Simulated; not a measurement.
In the unnamed program at the HSE06 level (PAW), YN in the rock salt structure (Fm-3m) relaxes to a = 4.882 Å. Y has 6 nearest neighbours from 2.44 Å (octahedral); N has 6 nearest neighbours from 2.44 Å (octahedral).

The Kohn–Sham gap is 1.08 eV (indirect). The valence maximum lies at Γ and the conduction minimum at X (3 equivalent valleys). Gap from HSE06 with spin–orbit coupling: 1.06 eV (at the special points and the edges found without it).

The bulk modulus is 172 GPa. Bader charges are Y +1.99, N -1.99 e.

Measured, for comparison: a (Å) 4.877 [temperature not stated; as given in G. Soto, M.G. Moreno-Armenta, A. Reyes-Serrato, Computational Materials Science (2007), arXiv:cond-mat/0703568] against 4.882. The calculation is for a static lattice.

The cell was relaxed with HSE06 under the symmetry of its start. The run is not spin-polarised. The hybrid was solved on a coarse mesh, the path and, where they were found, the r²SCAN edge points; its band edges are the extreme levels among these. Spin–orbit coupling is left out wherever it is not named.

Potentials: the earlier of the program's two PAW sets. The files were generated under PBE; for other functionals the program regenerates the frozen cores, and for LDA and PBEsol the local potential too.
